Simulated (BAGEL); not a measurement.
# F2 (fluorine): HF/STO-3G (density fitting with qzvpp-jkfit)

Aim: the vertical ionisation energy of F2 (fluorine) at HF/STO-3G (density fitting with qzvpp-jkfit), from 2 runs. 

Program for the calculation: BAGEL 1.2.2.

2 further runs of the same task are left out: 2 set aside as unsound or not needed. Runs told in other sessions of the task aren't counted.

**Measured values to compare with.**

NIST CCCBDB; in doubt, as an older value, an estimate or one at odds with other calculations quotes, for the gas: vertical ionisation energy 15.7 eV.

How close the calculation comes is told below.

## Step 1: The structure to begin with

The species is F2 (2 atoms), meant as a singlet with charge 0. SMILES: `FF`. The shape is that of a PBE0-D4/def2-TZVP optimisation.

Bond lengths: F1–F2 1.376 Å.

## Step 2: A single-point energy at HF/STO-3G (density fitting with qzvpp-jkfit)

Input file calc.json:

```json
{ "bagel": [

{
  "title": "molecule",
  "basis": "sto-3g",
  "df_basis": "qzvpp-jkfit",
  "angstrom": "true",
  "geometry": [
    { "atom": "F", "xyz": [   -0.583900,    0.212400,   -0.295000 ] },
    { "atom": "F", "xyz": [    0.583900,   -0.212400,    0.295000 ] }
  ]
},
{ "title": "hf" },
{ "title": "print", "file": "orbitals.molden", "orbitals": "true" }

]}
```

Run with:

```
$ BAGEL_NUM_THREADS=1 BAGEL calc.json > calc.out
```

The program printed:

```text
* using 1 threads per process

  ===============================================================
  ===============================================================

  *** Geometry ***

  { "atom" : "F", "xyz" : [     -1.103411,      0.401378,     -0.557469 ] },
  { "atom" : "F", "xyz" : [      1.103411,     -0.401378,      0.557469 ] },

  Number of auxiliary basis functions:      154

  Since a DF basis is specified, we compute 2- and 3-index integrals:
    o Being stored without compression. Storage requirement is 0.000 GB

  Number of basis functions:       10
  Number of electrons      :       18

    * METHOD: MOLECULE                             0.02

  *** RHF ***

  === Nuclear Repulsion ===
    31.1594507482

      * DIIS with orbital gradients will be used.

  === RHF iteration (sto-3g) ===
      0       -195.97078216          0.01500213           0.00
      1       -195.97557514          0.00267405           0.00
      2       -195.97579879          0.00022387           0.00
      3       -195.97580028          0.00000014           0.00
      4       -195.97580028          0.00000000           0.00
    * SCF iteration converged.

    * Permanent dipole moment:
           (    0.000000,    -0.000000,     0.000000) a.u.

    * METHOD: HF                                   0.02

    * METHOD: PRINT                                0.00

  ===============================================================
```

Run time: 0.16 s. Hardware: 1 thread of Arm Neoverse V1, shared host.

## Step 3: The doublet cation

Input file input.json:

```json
{ "bagel" : [

{
  "title" : "molecule",
  "basis" : "sto-3g",
  "df_basis" : "qzvpp-jkfit",
  "angstrom" : true,
  "geometry" : [
    { "atom" : "F", "xyz" : [      -0.583900,       0.212400,      -0.295000 ] },
    { "atom" : "F", "xyz" : [       0.583900,      -0.212400,       0.295000 ] }
  ]
},

{ "title" : "uhf", "charge" : 1, "nopen" : 1 },

{ "title" : "print", "file" : "orbitals.molden", "orbitals" : true }

]}
```

Run with:

```
$ BAGEL_NUM_THREADS=1 BAGEL input.json > input.out
```

The program printed:

```text
* using 1 threads per process

  ===============================================================
  ===============================================================

  *** Geometry ***

  { "atom" : "F", "xyz" : [     -1.103411,      0.401378,     -0.557469 ] },
  { "atom" : "F", "xyz" : [      1.103411,     -0.401378,      0.557469 ] },

  Number of auxiliary basis functions:      154

  Since a DF basis is specified, we compute 2- and 3-index integrals:
    o Being stored without compression. Storage requirement is 0.000 GB

  Number of basis functions:       10
  Number of electrons      :       18

    * METHOD: MOLECULE                             0.02

  *** Open-shell HF ***

  === Nuclear Repulsion ===
    31.1594507482

      * DIIS with orbital gradients will be used.

  === UHF iteration (sto-3g) ===
      0       -195.50159807          0.04143122           0.00
      1       -195.51274022          0.00816771           0.00
      2       -195.51328918          0.00177151           0.00
      3       -195.51332047          0.00000634           0.00
      4       -195.51332093          0.00000095           0.00
      5       -195.51332102          0.00000043           0.00
      6       -195.51332104          0.00000020           0.00
      7       -195.51332104          0.00000001           0.00
      8       -195.51332104          0.00000003           0.00
      9       -195.51332104          0.00000000           0.00
    * SCF iteration converged.

    * S^2 (UHF) is 0.7504

    * Permanent dipole moment:
           (   -0.000000,     0.000000,    -0.000000) a.u.

    * METHOD: UHF                                  0.03

    * METHOD: PRINT                                0.00

  ===============================================================
```

Wall time 0.18 s (1 thread of Arm Neoverse V1, shared host).

## Step 4: Results

Level: HF/STO-3G (density fitting with qzvpp-jkfit).

| quantity | value |
| --- | --- |
| singlet F2: total energy | -195.97580 Eh |
| singlet F2: dipole moment | 0.00 D |
| singlet F2: HOMO energy | -12.63 eV |
| singlet F2: LUMO energy | 10.38 eV |
| singlet F2: HOMO–LUMO gap | 23.01 eV |
| doublet cation: total energy | -195.51332 Eh |
| doublet cation: ⟨S²⟩ | 0.750 |
| vertical ionisation energy (to the doublet cation) | 12.585 eV |

In words: Removing an electron at fixed nuclei costs 12.58 eV (290 kcal/mol). The negative HOMO energy of the first species, 12.63 eV, lies 0.04 eV above that difference. The measured vertical value is 15.70 eV (NIST CCCBDB; in doubt, as an older value, an estimate or one at odds with other calculations): this level is 3.12 eV (20 %) too low. In a minimal basis such a difference can be off by several eV, whatever the method.
